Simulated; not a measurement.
# CH3+ (triplet): correlated methods under varied settings at distance C1–H3 = 3.603 Å

What do other methods and options give for CH3+ (triplet) at this geometry, and how long do they take?

Method: the settings change from run to run; program: unnamed code, Gaussian basis.

14 further runs of the same task are left out: 11 that didn't finish, 3 set aside as unsound or not needed.

## (1) The system

The geometry derives from a PBE0/def2-TZVP stationary point (not a proven minimum). One bond is set to the value named and the two fragments are kept rigid.

4 atoms, charge 1, spin multiplicity 3.

Atoms are counted from 1 here; the program's logs count them from 0.

Bond lengths: C1–H2 1.170 Å, C1–H4 1.170 Å. Angles: H2–C1–H4 71.5°.

As a file:

```tsv
atom	x (Å)	y (Å)	z (Å)
C1	0.0000	0.0000	-0.1142
H2	0.0000	0.6835	-1.0642
H3	0.0000	0.0000	3.4888
H4	0.0000	-0.6835	-1.0642
```

## (2) CCSD(T) on ROHF/cc-pVDZ

The input, in.yaml:

```yaml
crystal:
  periodic: [false, false, false]
  atoms:
    - {symbol: C, position_ang: [0.000000, 0.000000, -0.114167]}
    - {symbol: H, position_ang: [0.000000, 0.683459, -1.064202]}
    - {symbol: H, position_ang: [0.000000, 0.000000, 3.488833]}
    - {symbol: H, position_ang: [0.000000, -0.683459, -1.064202]}
basis:
  gaussian: {orbitals: cc-pVDZ}
total_charge: 1
magnetization: {spin_polarized: false, initial_magnetization: 2}
correlation: {method: ccsd_t, electrons: valence}
scf: {lower_state_search: full}
```

On the command line:

```console
$ dft run in.yaml --threads 1 --pin off --events-out ev --progress --plain --max-ram 2393MiB
```

Output, shortened:

```text
Functional definition: HF
  name "HF"
  cite "Fock, Z. Phys. 61, 126 (1930) doi:10.1007/BF01340294"
  parent pbe
[...]
261 factors; integrals over basis functions are off by at most 1.9e-3 eV
[...]
mean field -1060.40344072 eV, -38.9691076794 hartree, gradient 2.7e-6 eV, S^2 2.000000; 8 other end points of the search recorded, 0 dependent functions left out
[...]
determinant -1060.40344072 eV, -38.9691076794 hartree, with singles and doubles -1063.33429818 eV, -39.0768147042 hartree
determinant -1058.83623541 eV, -38.9115139464 hartree, with singles and doubles -1062.07223750 eV, -39.0304348298 hartree
determinant -1056.94173491 eV, -38.8418923370 hartree, with singles and doubles -1060.38838344 eV, -38.9685543344 hartree
1 core orbitals not correlated: weight in the atoms' cores, before any rotation towards them, 1.000 or more for the frozen orbitals, at most 0.000 for the correlated occupied ones
reference -1060.40344072 eV, -38.9691076794 hartree; 4, 2 occupied and 24, 26 virtual orbitals, 261 factors
second order -2.25341803 eV of doubles, -0.04019922 eV of singles
cycle   1  -2.91275303 eV  change   -1.2e-1 eV  update   1.3e-2
[...]
cycle   9  -2.92210396 eV  change    2.2e-6 eV  update   1.9e-6
perturbative correction -0.05207982 eV, -0.0019138981 hartree
Total energy: -1063.37762451 eV, -39.0784069174 hartree
```

Run time: 0.75 s. Hardware: 1 thread of Intel Xeon Platinum 8488C, shared host.

From the report: correlation -2.9742 eV; T1 0.015; largest double amplitude 0.06.

## (3) BCCD(T) on ROHF/def2-mTZVP

in.yaml, as its differences from that of step 2:

```diff
@@ -8,6 +8,7 @@
 basis:
-  gaussian: {orbitals: cc-pVDZ}
+  gaussian: {orbitals: def2-mTZVP}
 total_charge: 1
 magnetization: {spin_polarized: false, initial_magnetization: 2}
-correlation: {method: ccsd_t, electrons: valence}
-scf: {lower_state_search: full}
+correlation: {method: bccd_t, electrons: valence}
+accuracy: high
+scf: {omitted_lower_state_checks: [cluster_reference]}
```

The command is unchanged.

Output, shortened:

```text
Functional definition: HF
  name "HF"
  cite "Fock, Z. Phys. 61, 126 (1930) doi:10.1007/BF01340294"
  parent pbe
[...]
525 factors; integrals over basis functions are off by at most 9.1e-9 eV
[...]
mean field -1060.43845522 eV, -38.9703944384 hartree, gradient 2.8e-8 eV, S^2 2.000000; 4 other end points of the search recorded, 0 dependent functions left out
1 core orbitals not correlated: weight in the atoms' cores, before any rotation towards them, 1.000 or more for the frozen orbitals, at most 0.000 for the correlated occupied ones
reference -1060.43845522 eV, -38.9703944384 hartree; 4, 2 occupied and 23, 25 virtual orbitals, 525 factors
second order -2.12377551 eV of doubles, -0.03565792 eV of singles
cycle   1  -2.56286654 eV  change   -4.0e-1 eV  update   4.5e-2
[...]
cycle  22  -2.74139948 eV  change   8.0e-11 eV  update  3.2e-10
perturbative correction -0.05164453 eV, -0.0018979014 hartree
Total energy: -1063.23149923 eV, -39.0730369124 hartree
Checks for a lower state left out: cluster_reference
```

Run time: 0.96 s. Hardware: 1 thread of Intel Xeon Platinum 8488C, shared host.

From the report: correlation -2.7930 eV; largest double amplitude 0.06.

## (4) CISDT/cc-pVDZ

in.yaml, as its differences from that of step 3:

```diff
@@ -8,7 +8,5 @@
 basis:
-  gaussian: {orbitals: def2-mTZVP}
+  gaussian: {orbitals: cc-pVDZ}
 total_charge: 1
 magnetization: {spin_polarized: false, initial_magnetization: 2}
-correlation: {method: bccd_t, electrons: valence}
-accuracy: high
-scf: {omitted_lower_state_checks: [cluster_reference]}
+correlation: {active_space: {ras: {orbitals: [2, 2, 24], electrons: 6, max_holes: 3, max_particles: 3}, fixed_orbitals: true}}
```

The command is unchanged.

Output:

```text
Functional definition: HF
  name "HF"
  cite "Fock, Z. Phys. 61, 126 (1930) doi:10.1007/BF01340294"
  parent pbe
  exchange = exact_x
  correlation = 0
261 factors; integrals over basis functions are off by at most 1.9e-3 eV
mean field evaluation 1: about -1055.3978 eV, gradient 1.9e1 eV
mean field evaluation 2: about -1055.3983 eV, gradient 1.9e1 eV
mean field evaluation 4: about -1059.9931 eV, gradient 9.7e0 eV
mean field evaluation 8: about -1060.4034 eV, gradient 4.9e-2 eV
mean field evaluation 16: about -1056.9418 eV, gradient 1.1e-2 eV
mean field evaluation 32: about -1058.8346 eV, gradient 4.3e-1 eV
mean field -1060.40344072 eV, -38.9691076794 hartree, gradient 2.7e-6 eV, S^2 2.000000; 4 other end points of the search recorded, 0 dependent functions left out
reference -1060.40344072 eV, -38.9691076794 hartree; 5, 3 occupied and 24, 26 virtual orbitals, 261 factors
state -1063.33758971 eV, -39.0769356656 hartree
Total energy: -1063.33758971 eV, -39.0769356656 hartree
```

Wall time 0.96 s (1 thread of Intel Xeon Platinum 8488C, shared host).

From the report: 90,038 determinants.

## (5) CASCI(2,7)/6-31G

in.yaml, as its differences from that of step 4:

```diff
@@ -8,5 +8,6 @@
 basis:
-  gaussian: {orbitals: cc-pVDZ}
+  gaussian: {orbitals: 6-31G, point_charges: [{charge: -0.50, position_ang: [3.828, 0.623, -0.480]}]}
 total_charge: 1
 magnetization: {spin_polarized: false, initial_magnetization: 2}
-correlation: {active_space: {ras: {orbitals: [2, 2, 24], electrons: 6, max_holes: 3, max_particles: 3}, fixed_orbitals: true}}
+correlation: {active_space: {window: {electrons: 2, orbitals: 7}, fixed_orbitals: true}}
+accuracy: high
```

Same command.

Output:

```text
Functional definition: HF
  name "HF"
  cite "Fock, Z. Phys. 61, 126 (1930) doi:10.1007/BF01340294"
  parent pbe
  exchange = exact_x
  correlation = 0
341 factors; integrals over basis functions are off by at most 1.3e-8 eV
mean field evaluation 1: about -1056.2914 eV, gradient 1.8e1 eV
mean field evaluation 2: about -1056.2936 eV, gradient 1.8e1 eV
mean field evaluation 4: about -1061.1335 eV, gradient 1.0e1 eV
mean field evaluation 8: about -1061.5590 eV, gradient 2.7e-2 eV
mean field evaluation 16: about -1061.5581 eV, gradient 3.8e-1 eV
mean field -1061.55834356 eV, -39.0115495758 hartree, gradient 2.4e-8 eV, S^2 2.000000; 0 other end points of the search recorded, 0 dependent functions left out
reference -1061.55834356 eV, -39.0115495758 hartree; 5, 3 occupied and 10, 12 virtual orbitals, 341 factors
state -1061.55839406 eV, -39.0115514314 hartree
Total energy: -1061.55839406 eV, -39.0115514314 hartree
```

Run time: 0.12 s. Hardware: 1 thread of Intel Xeon Platinum 8488C, shared host.

From the report: 49 determinants; active occupations 1.00, 1.00, 0.00, 0.00, 0.00, 0.00, 0.00.

## (6) CASCI(6,7)/cc-pVDZ

The input, in.yaml:

```yaml
crystal:
  periodic: [false, false, false]
  atoms:
    - {symbol: C, position_ang: [0.000000, 0.000000, -0.114167]}
    - {symbol: H, position_ang: [0.000000, 0.683459, -1.064202]}
    - {symbol: H, position_ang: [0.000000, 0.000000, 3.488833]}
    - {symbol: H, position_ang: [0.000000, -0.683459, -1.064202]}
basis:
  gaussian: {orbitals: cc-pVDZ, fitting: {mean_field: def2-universal-jkfit}}
total_charge: 1
magnetization: {spin_polarized: false, initial_magnetization: 2}
correlation: {active_space: {window: {electrons: 6, orbitals: 7}, fixed_orbitals: true, states: [{multiplicity: 3, weights: [1, 0.5, 0.5]}, {multiplicity: 5, weights: [1]}]}}
```

The command is unchanged.

Output:

```text
Functional definition: HF
  name "HF"
  cite "Fock, Z. Phys. 61, 126 (1930) doi:10.1007/BF01340294"
  parent pbe
  exchange = exact_x
  correlation = 0
129 factors; integrals over basis functions are off by at most 7.0e-1 eV
mean field evaluation 1: about -1055.3971 eV, gradient 1.9e1 eV
mean field evaluation 2: about -1058.4306 eV, gradient 2.2e1 eV
mean field evaluation 4: about -1060.4011 eV, gradient 5.2e-1 eV
mean field evaluation 8: about -1060.4032 eV, gradient 2.0e-6 eV
mean field evaluation 16: about -1057.1354 eV, gradient 2.0e0 eV
mean field evaluation 32: about -1059.6349 eV, gradient 1.1e1 eV
mean field -1060.40321447 eV, -38.9690993648 hartree, gradient 2.0e-6 eV, S^2 2.000000; 4 other end points of the search recorded, 0 dependent functions left out
reference -1060.40321447 eV, -38.9690993648 hartree; 5, 3 occupied and 24, 26 virtual orbitals, 129 factors
state -1060.90860186 eV, -38.9876720087 hartree
state -1059.24373955 eV, -38.9264894474 hartree
state -1058.73675560 eV, -38.9078581309 hartree
state -1059.22929117 eV, -38.9259584791 hartree
Total energy: -1059.70938020 eV, -38.9436014256 hartree
```

Run time: 0.15 s. Hardware: 1 thread of Intel Xeon Platinum 8488C, shared host.

From the report: 321 determinants; active occupations (of the averaged states) 1.99, 1.33, 1.16, 1.00, 0.51, 0.01, 0.00.

## (7) CCSD(T) on UHF/def2-TZVP

The input, in.yaml:

```yaml
crystal:
  periodic: [false, false, false]
  atoms:
    - {symbol: C, position_ang: [0.000000, 0.000000, -0.114167]}
    - {symbol: H, position_ang: [0.000000, 0.683459, -1.064202]}
    - {symbol: H, position_ang: [0.000000, 0.000000, 3.488833]}
    - {symbol: H, position_ang: [0.000000, -0.683459, -1.064202]}
basis:
  gaussian: {orbitals: def2-TZVP}
total_charge: 1
magnetization: {spin_polarized: true, initial_magnetization: 2}
correlation: {method: ccsd_t, electrons: outside_noble_gas}
```

The command is unchanged.

Output, shortened:

```text
Functional definition: HF
  name "HF"
  cite "Fock, Z. Phys. 61, 126 (1930) doi:10.1007/BF01340294"
  parent pbe
[...]
344 factors; integrals over basis functions are off by at most 1.1e-3 eV
[...]
mean field -1060.73598652 eV, -38.9813285121 hartree, gradient 3.2e-6 eV, S^2 2.008656; 16 other end points of the search recorded, 0 dependent functions left out
determinant -1060.73598652 eV, -38.9813285121 hartree, with singles and doubles -1064.03057853 eV, -39.1024025352 hartree
determinant -1060.17139227 eV, -38.9605800559 hartree, with singles and doubles -1062.77649733 eV, -39.0563159011 hartree
determinant -1059.63678299 eV, -38.9409335272 hartree, with singles and doubles -1062.68291255 eV, -39.0528767239 hartree
determinant -1059.20787058 eV, -38.9251712868 hartree, with singles and doubles -1062.78124290 eV, -39.0564902974 hartree
determinant -1058.88187661 eV, -38.9131912296 hartree, with singles and doubles -1061.92078834 eV, -39.0248691758 hartree
determinant -1058.29110399 eV, -38.8914807363 hartree, with singles and doubles -1061.79986602 eV, -39.0204253623 hartree
determinant -1057.92203456 eV, -38.8779176846 hartree, with singles and doubles -1061.91896477 eV, -39.0248021606 hartree
determinant -1057.33589947 eV, -38.8563776176 hartree, with singles and doubles -1061.17221090 eV, -38.9973594623 hartree
1 core orbitals not correlated: weight in the atoms' cores, before any rotation towards them, 1.000 or more for the frozen orbitals, at most 0.000 for the correlated occupied ones
reference -1060.73598652 eV, -38.9813285121 hartree; 4, 2 occupied and 44, 46 virtual orbitals, 344 factors
second order -2.63740048 eV of doubles, -0.00000000 eV of singles
cycle   1  -3.23692676 eV  change   -2.1e-1 eV  update   1.4e-2
[...]
cycle   8  -3.24530963 eV  change   -3.0e-6 eV  update   4.3e-6
perturbative correction -0.07356099 eV, -0.0027033166 hartree
Total energy: -1064.05485715 eV, -39.1032947579 hartree
```

It took 2.2 s on 1 thread of Intel Xeon Platinum 8488C, shared host.

From the report: ⟨S²⟩ of the determinant 2.009 (pure triplet: 2.00); correlation -3.3189 eV; T1 0.012; largest double amplitude 0.06.

## (8) The runs in one table


```tsv
level	correlated	functions	energy (eV)	from FCI (meV)	time
CCSD(T) on ROHF/cc-pVDZ	valence	29	-1063.3776	16.9	0.75 s
BCCD(T) on ROHF/def2-mTZVP	valence	28	-1063.2315		0.96 s
CISDT/cc-pVDZ	valence	29	-1063.3376		0.96 s
CASCI(2,7)/6-31G (beside a point charge)		15	-1061.5584		0.12 s
CASCI(6,7)/cc-pVDZ (mean of several states)		29	-1059.7094		0.15 s
CCSD(T) on UHF/def2-TZVP	outside noble gas	49	-1064.0549		2.2 s
```

## (9) Summary of results

```
quantity                                             value
    runs                                                 6
quickest  CASCI(2,7)/6-31G (beside a point charge), 0.12 s
 slowest                   CCSD(T) on UHF/def2-TZVP, 2.2 s
```

Total energies in different bases, with other cores or another treatment of relativity can't be set against each other. CCSD(T) on UHF/def2-TZVP took 18 times as long as CASCI(2,7)/6-31G (beside a point charge); the jobs differ in more than the method.
